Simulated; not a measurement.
# The beryllium atom (singlet): density functionals in 6-31G*, part 2 of 2

Gaussian basis; 6-31G*, all electrons in the functionals, frozen cores in the correlation of double hybrids and RPA. The steps go on from the part before.

**15. wB97M-V (unrestricted)**

in.yaml reads:

```yaml
crystal:
  periodic: [false, false, false]
  atoms:
    - {symbol: Be, position_ang: [0.000000, 0.000000, 0.000000]}
basis:
  gaussian: {orbitals: "6-31G*"}
magnetization: {spin_polarized: true, initial_magnetization: 0}
hamiltonian: {xc: {name: wB97M-V}}
output: {orbitals: {seedname: orbitals}}
```

Started as:

```bash
> dft run in.yaml --threads 1 --pin off --events-out ev --progress --plain --max-ram 2393MiB
```

Log:

```text
Functional definition: wB97M-V
  name "wB97M-V"
  cite "Mardirossian & Head-Gordon, J. Chem. Phys. 144, 214110 (2016) doi:10.1063/1.4952647"
  cite "Becke, J. Chem. Phys. 107, 8554 (1997) doi:10.1063/1.475007"
  cite "Vydrov & Van Voorhis, J. Chem. Phys. 133, 244103 (2010) doi:10.1063/1.3521275"
  # Of w^i u^j: cxij and so on, Table III.
  parameter omega = 0.3/bohr
  parameter cx = 0.15
  parameter cx01 = 1.007
  parameter cx10 = 0.259
  parameter css00 = 0.443
  parameter css04 = -1.437
  parameter css10 = -4.535
  parameter css20 = -3.390
  parameter css43 = 4.278
  parameter cos00 = 1.000
  parameter cos10 = 1.358
  parameter cos20 = 2.924
  parameter cos21 = -8.812
  parameter cos60 = -1.390
  parameter cos61 = 9.142
  parameter b = 6.0
  parameter c = 0.01
  gx(w, u) = 1 - cx + cx01*u + cx10*w
  gss(w, u) = css00 + css04*u^4 + css10*w + css20*w^2 + css43*w^4*u^3
  gos(w, u) = cos00 + cos10*w + (cos20 + cos21*u)*w^2 + (cos60 + cos61*u)*w^6
  exchange = spin_sum(e_x_unif_sr(omega)*gx(b97_w, b97_u_x)) + cx*exact_x_sr(omega) + exact_x_lr(omega)
  correlation = spin_sum(e_c_pw_mod_same_spin*gss(b97_w, b97_u_same))
      + integral(e_c_pw_mod_opposite_spin*gos(b97_w_opposite, b97_u_opposite)) + vv10(b, c)
118 factors; their error is unknown
36 factors; integrals over basis functions are off by at most 8.3e-5 eV
mean field evaluation 1: about -398.8267 eV, gradient 1.1e-1 eV
mean field evaluation 2: about -398.8267 eV, gradient 1.1e-1 eV
mean field evaluation 4: about -398.8143 eV, gradient 1.2e-1 eV
mean field evaluation 8: about -398.8143 eV, gradient 8.0e-6 eV
mean field -398.81433473 eV, -14.6561564752 hartree, gradient 8.2e-6 eV, S^2 0.000000; 0 other end points of the search recorded, 0 dependent functions left out
reference -398.81435948 eV, -14.6561573847 hartree; 2, 2 occupied and 13, 13 virtual orbitals, 118 factors
Total energy: -398.81435948 eV, -14.6561573847 hartree
```

It took 0.39 s on 1 thread of Arm Neoverse V2, shared host.

From the report: ⟨S²⟩ of the determinant 0.000 (pure singlet: 0.00).

**16. HSE06 (unrestricted)**

in.yaml: that of step 15 with these lines changed.

```diff
@@ -7,3 +7,2 @@
 magnetization: {spin_polarized: true, initial_magnetization: 0}
-hamiltonian: {xc: {name: wB97M-V}}
-output: {orbitals: {seedname: orbitals}}
+hamiltonian: {xc: {name: HSE06}}
```

The command is unchanged.

Log:

```text
Functional definition: HSE06
  name "HSE06"
  cite "Heyd, Scuseria & Ernzerhof, J. Chem. Phys. 118, 8207 (2003) doi:10.1063/1.1564060"
  cite "Krukau, Vydrov, Izmaylov & Scuseria, J. Chem. Phys. 125, 224106 (2006) doi:10.1063/1.2404663"
  cite "Heyd & Scuseria, J. Chem. Phys. 120, 7274 (2004) doi:10.1063/1.1668634"
  cite "Ernzerhof & Perdew, J. Chem. Phys. 109, 3313 (1998) doi:10.1063/1.476928"
  cite "Perdew, Burke & Ernzerhof, Phys. Rev. Lett. 77, 3865 (1996) doi:10.1103/PhysRevLett.77.3865"
  parent pbe
  parameter a = 0.25
  parameter omega = 0.11/bohr
  # The whole range is PBE's own exchange, as in plane waves. The composition of these papers is wPBEh.
  exchange = pbe_x - a*pbe_x_sr(omega) + a*exact_x_sr(omega)
  correlation = pbe_c
118 factors; their error is unknown
11 factors; integrals over basis functions are off by at most 1.9e-4 eV
mean field evaluation 1: about -398.1338 eV, gradient 1.6e-1 eV
mean field evaluation 2: about -398.1337 eV, gradient 1.4e-1 eV
mean field evaluation 4: about -398.1211 eV, gradient 1.2e-1 eV
mean field evaluation 8: about -398.1211 eV, gradient 2.6e-6 eV
mean field -398.12113837 eV, -14.6306819790 hartree, gradient 3.1e-6 eV, S^2 0.000000; 1 other end points of the search recorded, 0 dependent functions left out
reference -398.12115704 eV, -14.6306826651 hartree; 2, 2 occupied and 13, 13 virtual orbitals, 118 factors
Total energy: -398.12115704 eV, -14.6306826651 hartree
```

Wall time 0.21 s (1 thread of Arm Neoverse V2, shared host).

From the report: ⟨S²⟩ of the determinant 0.000 (pure singlet: 0.00).

**17. B2PLYP (unrestricted)**

in.yaml: that of step 16 with these lines changed.

```diff
@@ -7,2 +7,3 @@
 magnetization: {spin_polarized: true, initial_magnetization: 0}
-hamiltonian: {xc: {name: HSE06}}
+hamiltonian: {xc: {name: B2PLYP}}
+correlation: {electrons: outside_noble_gas}
```

The command is unchanged.

Log:

```text
Functional definition: B2PLYP
  name "B2PLYP"
  cite "Grimme, J. Chem. Phys. 124, 034108 (2006) doi:10.1063/1.2148954"
  cite "Becke, Phys. Rev. A 38, 3098 (1988) doi:10.1103/PhysRevA.38.3098"
  cite "Lee, Yang & Parr, Phys. Rev. B 37, 785 (1988) doi:10.1103/PhysRevB.37.785"
  parameter a = 0.53
  parameter c = 0.27
  exchange = (1 - a)*b88_x + a*exact_x
  correlation = (1 - c)*lyp_c + c*(mp2_os + mp2_ss)
71 factors; integrals over basis functions are off by at most 2.2e-4 eV
mean field evaluation 1: about -398.1930 eV, gradient 6.0e-2 eV
mean field evaluation 2: about -398.1931 eV, gradient 5.9e-2 eV
mean field evaluation 4: about -398.1931 eV, gradient 1.3e-4 eV
mean field evaluation 8: about -398.1931 eV, gradient 6.6e-6 eV
mean field evaluation 16: about -398.1913 eV, gradient 1.0e-1 eV
mean field -398.19308429 eV, -14.6333259427 hartree, gradient 6.6e-6 eV, S^2 0.000000; 2 other end points of the search recorded, 0 dependent functions left out
1 core orbitals not correlated: weight in the atoms' cores, before any rotation towards them, 1.000 or more for the frozen orbitals, at most 0.000 for the correlated occupied ones
reference -398.19316616 eV, -14.6333289513 hartree; 1, 1 occupied and 13, 13 virtual orbitals, 71 factors
second order -1.00549078 eV of doubles, -0.00000000 eV of singles
Total energy: -398.46464867 eV, -14.6433057495 hartree
```

Wall time 0.15 s (1 thread of Arm Neoverse V2, shared host).

From the report: ⟨S²⟩ of the determinant 0.000 (pure singlet: 0.00).

**18. PBE-QIDH (unrestricted)**

in.yaml: that of step 17 with these lines changed.

```diff
@@ -7,3 +7,3 @@
 magnetization: {spin_polarized: true, initial_magnetization: 0}
-hamiltonian: {xc: {name: B2PLYP}}
+hamiltonian: {xc: {name: PBE-QIDH}}
 correlation: {electrons: outside_noble_gas}
```

Same command.

Log:

```text
Functional definition: PBE-QIDH
  name "PBE-QIDH"
  cite "Brémond, Sancho-García, Pérez-Jiménez & Adamo, J. Chem. Phys. 141, 031101 (2014) doi:10.1063/1.4890314"
  cite "Perdew, Burke & Ernzerhof, Phys. Rev. Lett. 77, 3865 (1996) doi:10.1103/PhysRevLett.77.3865"
  parameter a = 3^(-1/3)
  parameter c = 1/3
  exchange = (1 - a)*pbe_x + a*exact_x
  correlation = (1 - c)*pbe_c + c*(mp2_os + mp2_ss)
71 factors; integrals over basis functions are off by at most 2.2e-4 eV
mean field evaluation 1: about -397.7202 eV, gradient 1.2e-1 eV
mean field evaluation 2: about -397.7200 eV, gradient 1.2e-1 eV
mean field evaluation 4: about -397.7201 eV, gradient 7.0e-4 eV
mean field evaluation 8: about -397.7201 eV, gradient 7.2e-6 eV
mean field evaluation 16: about -396.9344 eV, gradient 3.5e0 eV
mean field evaluation 32: about -397.6902 eV, gradient 3.3e-1 eV
mean field -397.72008691 eV, -14.6159436096 hartree, gradient 7.2e-6 eV, S^2 0.000000; 4 other end points of the search recorded, 0 dependent functions left out
1 core orbitals not correlated: weight in the atoms' cores, before any rotation towards them, 1.000 or more for the frozen orbitals, at most 0.000 for the correlated occupied ones
reference -397.72009256 eV, -14.6159438174 hartree; 1, 1 occupied and 13, 13 virtual orbitals, 71 factors
second order -0.87665675 eV of doubles, -0.00000000 eV of singles
Total energy: -398.01231148 eV, -14.6266826645 hartree
```

Wall time 0.24 s (1 thread of Arm Neoverse V2, shared host).

From the report: ⟨S²⟩ of the determinant 0.000 (pure singlet: 0.00).

**19. RPA-PBE**

in.yaml reads:

```yaml
crystal:
  periodic: [false, false, false]
  atoms:
    - {symbol: Be, position_ang: [0.000000, 0.000000, 0.000000]}
basis:
  gaussian: {orbitals: "6-31G*"}
magnetization: {spin_polarized: true, initial_magnetization: 0}
hamiltonian: {xc: {name: PBE}}
correlation: {method: rpa, electrons: outside_noble_gas}
```

Launched as before.

Log:

```text
Functional definition: PBE
  name "PBE"
  cite "Perdew, Burke & Ernzerhof, Phys. Rev. Lett. 77, 3865 (1996) doi:10.1103/PhysRevLett.77.3865"
  parent pbe
  parameter kappa = 0.804
  parameter beta = 0.06672455060314922
  exchange = pbe_x(kappa = kappa, mu = beta*pi^2/3)
  correlation = pbe_c(beta = beta)
71 factors; integrals over basis functions are off by at most 2.2e-4 eV
mean field evaluation 1: about -397.9790 eV, gradient 3.9e-1 eV
mean field evaluation 2: about -397.9788 eV, gradient 3.8e-1 eV
mean field evaluation 4: about -397.9791 eV, gradient 1.4e-3 eV
mean field evaluation 8: about -397.9791 eV, gradient 8.1e-6 eV
mean field evaluation 16: about -397.9785 eV, gradient 7.5e-2 eV
mean field -397.97905248 eV, -14.6254604189 hartree, gradient 8.1e-6 eV, S^2 0.000000; 2 other end points of the search recorded, 0 dependent functions left out
1 core orbitals not correlated: weight in the atoms' cores, before any rotation towards them, 1.000 or more for the frozen orbitals, at most 0.000 for the correlated occupied ones
reference -396.34375191 eV, -14.5653642312 hartree; 1, 1 occupied and 13, 13 virtual orbitals, 71 factors
Total energy: -398.47437385 eV, -14.6436631434 hartree
```

Wall time 0.15 s (1 thread of Arm Neoverse V2, shared host).

From the report: ⟨S²⟩ of the determinant 0.000 (pure singlet: 0.00).

**20. Side by side**

| functional | energy (eV) | ⟨S²⟩ | time |
| --- | --- | --- | --- |
| SPW92 | -392.9674 | 0.000 | 0.09 s |
| PBE | -397.9791 | 0.000 | 0.12 s |
| BLYP | -398.8188 | 0.000 | 0.12 s |
| revPBE | -398.9164 | 0.000 | 0.12 s |
| r2SCAN | -398.4886 | 0.000 | 0.54 s |
| B97M-V | -399.5350 | 0.000 | 0.39 s |
| PBE0 | -398.1651 | 0.000 | 0.12 s |
| B3LYP | -399.1487 | 0.000 | 0.12 s |
| r2SCANh | -398.5056 | 0.000 | 0.54 s |
| r2SCAN0 | -398.5317 | 0.000 | 0.54 s |
| BHLYP | -398.8911 | 0.000 | 0.12 s |
| CAM-B3LYP | -398.5204 | 0.000 | 0.18 s |
| wB97X-V | -398.8780 | 0.000 | 0.42 s |
| wB97M-V | -398.8144 | 0.000 | 0.39 s |
| HSE06 | -398.1212 | 0.000 | 0.21 s |
| B2PLYP | -398.4646 | 0.000 | 0.15 s |
| PBE-QIDH | -398.0123 | 0.000 | 0.24 s |
| RPA-PBE | -398.4744 | 0.000 | 0.15 s |

Orbital levels of the runs that wrote orbitals: PBE HOMO -5.39, LUMO -1.68 eV; PBE0 HOMO -6.29, LUMO -0.81 eV; wB97M-V HOMO -8.07, LUMO 1.25 eV.

**21. Outcome**

The summary covers parts 1 to 2.

```
                quantity                        value
spread of total energies                       6.6 eV
       quickest, slowest  SPW92 0.09 s, r2SCAN 0.54 s
```

Total energies of different functionals can't be ranked; only differences within one functional count. These atomic energies are the zero for atomisation energies at the same level.
